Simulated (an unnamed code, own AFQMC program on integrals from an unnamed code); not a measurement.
# B₂ (triplet): AFQMC on the coupled-cluster ladder, cc-pVQZ, part 2 of 2

unnamed code, Gaussian basis, and an in-house AFQMC program on its integrals; all values are calculated; cc-pVQZ, frozen cores.

**9. CCSD(T) on UHF**

File in.yaml:

```yaml
crystal:
  periodic: [false, false, false]
  atoms:
    - {symbol: B, position_ang: [0.000000, 0.000000, 0.000000]}
    - {symbol: B, position_ang: [0.000000, 0.000000, 1.640578]}
basis:
  gaussian: {orbitals: def2-TZVPP}
magnetization: {spin_polarized: true, initial_magnetization: 2}
correlation: {method: ccsd_t, electrons: outside_noble_gas}
```

Run with:

```
> dft run in.yaml --threads 1 --pin off --events-out ev --progress --plain --max-ram 16896MiB --backend cuda --devices 0, --max-vram 18GiB
```

What it wrote, shortened:

```text
Functional definition: HF
  name "HF"
  cite "Fock, Z. Phys. 61, 126 (1930) doi:10.1007/BF01340294"
  parent pbe
[...]
392 factors; integrals over basis functions are off by at most 8.0e-4 eV
[...]
mean field -1337.36272634 eV, -49.1471736960 hartree, gradient 3.1e-6 eV, S^2 2.893084; 27 other end points of the search recorded, 0 dependent functions left out
determinant -1337.36272634 eV, -49.1471736960 hartree, with singles and doubles -1340.94493013 eV, -49.2788172572 hartree
determinant -1336.53094813 eV, -49.1166064104 hartree, with singles and doubles -1340.68822501 eV, -49.2693835181 hartree
determinant -1336.51213151 eV, -49.1159149126 hartree, with singles and doubles -1340.09267668 eV, -49.2474975206 hartree
determinant -1336.46815682 eV, -49.1142988726 hartree, with singles and doubles -1340.78087374 eV, -49.2727882960 hartree
[...]
determinant -1336.53094813 eV, -49.1166064104 hartree, with singles and doubles -1340.64074699 eV, -49.2676387331 hartree
determinant -1336.46815682 eV, -49.1142988726 hartree, with singles and doubles -1340.67662702 eV, -49.2689572999 hartree
determinant -1335.89730892 eV, -49.0933205989 hartree, with singles and doubles -1341.05519753 eV, -49.2828695094 hartree
2 core orbitals not correlated: weight in the atoms' cores, before any rotation towards them, 1.000 or more for the frozen orbitals, at most 0.000 for the correlated occupied ones
reference -1337.36272634 eV, -49.1471736960 hartree; 4, 2 occupied and 56, 58 virtual orbitals, 392 factors
second order -2.68472611 eV of doubles, -0.00000000 eV of singles
cycle   1  -3.59673855 eV  change    5.0e-7 eV  update   4.9e-6
[...]
cycle   5  -3.59673267 eV  change    1.5e-6 eV  update   8.0e-7
perturbative correction -0.29109088 eV, -0.0106973924 hartree
WARN: the results are in doubt because among natural orbitals full CI differs from the method by -0.141 eV
Total energy: -1341.25054989 eV, -49.2900485763 hartree
In doubt: among natural orbitals full CI differs from the method by -0.141 eV
```

Run time: 9.5 s. Hardware: 1 × NVIDIA H100 80GB HBM3 with 1 thread of AMD EPYC 7R13 (Zen 3), shared host; peak host memory 1.9 GiB.

From the report: ⟨S²⟩ of the determinant 2.893 (pure triplet: 2.00); correlation -3.8878 eV; T1 0.080; largest double amplitude 0.13. The determinant is far from a pure spin state, so its energy mixes those of several spin states (harmless only where they are near-degenerate, as at dissociation). Mind the lines of doubt at the end of the log.

**10. B2PLYP (unrestricted)**

File in.yaml:

```yaml
crystal:
  periodic: [false, false, false]
  atoms:
    - {symbol: B, position_ang: [0.000000, 0.000000, 0.000000]}
    - {symbol: B, position_ang: [0.000000, 0.000000, 1.640578]}
basis:
  gaussian: {orbitals: cc-pVQZ}
magnetization: {spin_polarized: true, initial_magnetization: 2}
hamiltonian: {xc: {name: B2PLYP}}
correlation: {electrons: outside_noble_gas}
```

Run with:

```
> dft run in.yaml --threads 1 --pin off --events-out ev --progress --plain --max-ram 5632MiB --backend cpu
```

What it wrote, shortened:

```text
Functional definition: B2PLYP
  name "B2PLYP"
  cite "Grimme, J. Chem. Phys. 124, 034108 (2006) doi:10.1063/1.2148954"
  cite "Becke, Phys. Rev. A 38, 3098 (1988) doi:10.1103/PhysRevA.38.3098"
  cite "Lee, Yang & Parr, Phys. Rev. B 37, 785 (1988) doi:10.1103/PhysRevB.37.785"
[...]
680 factors; integrals over basis functions are off by at most 1.3e-3 eV
[...]
mean field -1342.33834769 eV, -49.3300244081 hartree, gradient 3.3e-6 eV, S^2 2.750754; 11 other end points of the search recorded, 0 dependent functions left out
2 core orbitals not correlated: weight in the atoms' cores, before any rotation towards them, 1.000 or more for the frozen orbitals, at most 0.000 for the correlated occupied ones
reference -1342.33845432 eV, -49.3300283265 hartree; 4, 2 occupied and 104, 106 virtual orbitals, 680 factors
second order -4.10398987 eV of doubles, -0.00000000 eV of singles
Total energy: -1343.44653158 eV, -49.3707494149 hartree
```

Run time: 7.5 s. Hardware: 1 thread of AMD EPYC 7R13 (Zen 3), shared host; peak memory 1.9 GiB.

From the report: ⟨S²⟩ of the determinant 2.751 (pure triplet: 2.00). The determinant is far from a pure spin state, so its energy mixes those of several spin states (harmless only where they are near-degenerate, as at dissociation).

**11. CCSD(T) on UHF**

File in.yaml:

```yaml
crystal:
  periodic: [false, false, false]
  atoms:
    - {symbol: B, position_ang: [0.000000, 0.000000, 0.000000]}
    - {symbol: B, position_ang: [0.000000, 0.000000, 1.640578]}
basis:
  gaussian: {orbitals: "def2-QZVPP.json"}
magnetization: {spin_polarized: true, initial_magnetization: 2}
correlation: {method: ccsd_t, electrons: outside_noble_gas}
```

Run with:

```
> dft run in.yaml --threads 1 --pin off --events-out ev --progress --plain --max-ram 16896MiB --backend cuda --devices 0, --max-vram 18GiB
```

What it wrote, shortened:

```text
Functional definition: HF
  name "HF"
  cite "Fock, Z. Phys. 61, 126 (1930) doi:10.1007/BF01340294"
  parent pbe
[...]
698 factors; integrals over basis functions are off by at most 1.3e-3 eV
[...]
mean field -1337.40690456 eV, -49.1487972157 hartree, gradient 2.0e-6 eV, S^2 2.893386; 27 other end points of the search recorded, 0 dependent functions left out
determinant -1337.40690456 eV, -49.1487972157 hartree, with singles and doubles -1341.17110239 eV, -49.2871289345 hartree
determinant -1336.57436438 eV, -49.1182019283 hartree, with singles and doubles -1340.94630517 eV, -49.2788677888 hartree
determinant -1336.56508621 eV, -49.1178609619 hartree, with singles and doubles -1340.32927847 eV, -49.2561924758 hartree
determinant -1336.51248688 eV, -49.1159279720 hartree, with singles and doubles -1341.03856436 eV, -49.2822582516 hartree
[...]
determinant -1336.51248688 eV, -49.1159279720 hartree, with singles and doubles -1340.86922859 eV, -49.2760352768 hartree
determinant -1335.94030094 eV, -49.0949005268 hartree, with singles and doubles -1341.30356338 eV, -49.2919967859 hartree
2 core orbitals not correlated: weight in the atoms' cores, before any rotation towards them, 1.000 or more for the frozen orbitals, at most 0.000 for the correlated occupied ones
reference -1337.40690456 eV, -49.1487972157 hartree; 4, 2 occupied and 108, 110 virtual orbitals, 698 factors
second order -2.87667010 eV of doubles, -0.00000000 eV of singles
cycle   1  -3.73629861 eV  change    1.1e-6 eV  update   3.5e-6
[...]
cycle   4  -3.73629060 eV  change    1.9e-6 eV  update   9.3e-7
perturbative correction -0.31004678 eV, -0.0113940090 hartree
WARN: the results are in doubt because among natural orbitals full CI differs from the method by -0.141 eV
Total energy: -1341.45324194 eV, -49.2974973717 hartree
In doubt: among natural orbitals full CI differs from the method by -0.141 eV
```

Wall time 17 s (1 × NVIDIA H100 80GB HBM3 with 1 thread of AMD EPYC 7R13 (Zen 3), shared host); peak host memory 1.9 GiB.

From the report: ⟨S²⟩ of the determinant 2.893 (pure triplet: 2.00); correlation -4.0463 eV; T1 0.080; largest double amplitude 0.13. The determinant is far from a pure spin state, so its energy mixes those of several spin states (harmless only where they are near-degenerate, as at dissociation). The program marks this result as in doubt; its last lines say why.

**12. Phaseless AFQMC, CISD trial on UHF**

It reads the integrals that the CCSD(T) run on this determinant wrote.

Run with:

```
> afqmc ham --method phaseless --trial cisd --walkers 400 --populations 10 --least-time 60 --time-step 0.005 --steps-per-block 50 --equilibration-blocks 28 --max-blocks 4000 --target-error 0.00015 --factor-cut 1e-05 --start spin_pure --seed 6679 --release-times 0.24,0.51,0.99,1.62,2.4 --release-step 0.03 --release-every 3 --taylor-order 6
```

What it wrote:

```text
orbitals 108  electrons 4 2  factors 680 of 680
reference energy -49.14851492 Eh
CCSD correlation -0.13764949 Eh in 18 cycles, weight of the determinant in the CISD state 0.7960
energy of the start -49.266042 Eh
 block  time / (1/Eh)  mean weight  energy / Eh
     1     0.250  1.0001  -49.276842
     2     0.500  1.0002  -49.283551
     3     0.750  1.0001  -49.287261
     4     1.000  0.9996  -49.289973
     5     1.250  0.9998  -49.292457
     6     1.500  1.0003  -49.293860
     7     1.750  0.9993  -49.294168
     8     2.000  0.9995  -49.297092
     9     2.250  0.9998  -49.302287
    10     2.500  1.0001  -49.303499
    14     3.500  0.9994  -49.302079
    27     6.750  1.0002  -49.301726
    40    10.000  1.0005  -49.298549
    53    13.250  1.0001  -49.301193
    66    16.500  1.0003  -49.299102
    79    19.750  0.9998  -49.306371
    92    23.000  1.0004  -49.297799
   105    26.250  1.0002  -49.303504
   118    29.500  0.9993  -49.296584
   131    32.750  0.9999  -49.305931
   144    36.000  0.9996  -49.299788
   157    39.250  1.0001  -49.305472
   170    42.500  0.9986  -49.305167
   183    45.750  1.0002  -49.301481
   196    49.000  0.9994  -49.301035
   209    52.250  0.9996  -49.301226
   222    55.500  1.0002  -49.302074
   235    58.750  0.9982  -49.304657
   248    62.000  1.0006  -49.306483
   261    65.250  1.0008  -49.305163
   274    68.500  0.9996  -49.302772
   287    71.750  1.0011  -49.300531
   300    75.000  1.0010  -49.302658
   313    78.250  1.0001  -49.301113
   326    81.500  0.9975  -49.301961
   339    84.750  1.0009  -49.302823
   352    88.000  0.9997  -49.304694
   365    91.250  0.9996  -49.301071
   378    94.500  1.0001  -49.300914
   391    97.750  0.9997  -49.303109
   404   101.000  1.0004  -49.297731
   417   104.250  0.9976  -49.300656
   430   107.500  0.9991  -49.304018
   443   110.750  1.0004  -49.300181
   456   114.000  1.0000  -49.303410
   469   117.250  1.0006  -49.303510
   482   120.500  1.0001  -49.299429
   495   123.750  0.9995  -49.309332
   508   127.000  1.0006  -49.302790
   521   130.250  1.0001  -49.304047
error from the spread of 10 populations
released: time / (1/Eh)  energy / Eh  error  mean overlap
  0.24  -49.302799  0.000468  0.9972
  0.51  -49.303628  0.000424  0.9935
  0.99  -49.304359  0.000443  0.9861
  1.62  -49.304365  0.000934  0.9792
  2.40  -49.305325  0.000393  0.9729
energy -49.301841 +/- 0.000382 Eh
```

Energy -1341.5714 ± 0.0104 eV. Caveats: constraint bias not in the error; error above the target; large difference.

**13. All levels side by side**

On the UHF determinant, counted from CCSDT(Q) (a yardstick, not exact):

```
                                               level  energy (eV)  from CCSDT(Q) (kJ/mol)  statistical error (kJ/mol)
                                                  HF   -1337.3992                  +416.4                                     
                                                 MP2   -1340.2869                  +137.8                                     
                                                CCSD   -1341.1449                   +55.0                                     
                                             CCSD(T)   -1341.4560                   +25.0                                     
                                            CCSDT(Q)   -1341.7147                     0.0                                     
Phaseless AFQMC, CISD trial, step 0.005, 400 walkers   -1341.5714                   +13.8                         1.0
```

The functionals' totals stand on their own zeros and serve differences with other points: PBE -1342.830 eV; r2SCAN -1344.294 eV; PBE0 -1343.001 eV; B3LYP -1345.094 eV; wB97M-V -1344.130 eV; B2PLYP -1343.447 eV.

**14. Summary of results**

This closing draws on all 2 parts.

```
                                        quantity               value
                    CCSD(T) on UHF from CCSDT(Q)        +25.0 kJ/mol
Phaseless AFQMC, CISD trial on UHF from CCSDT(Q)  +13.8 ± 1.0 kJ/mol
```

On UHF the phaseless walk with the CISD trial lies +13.8 kJ/mol from CCSDT(Q), 14 times its error bar. Error bars are statistical and leave out the constraint, the time step and what remains of the start.
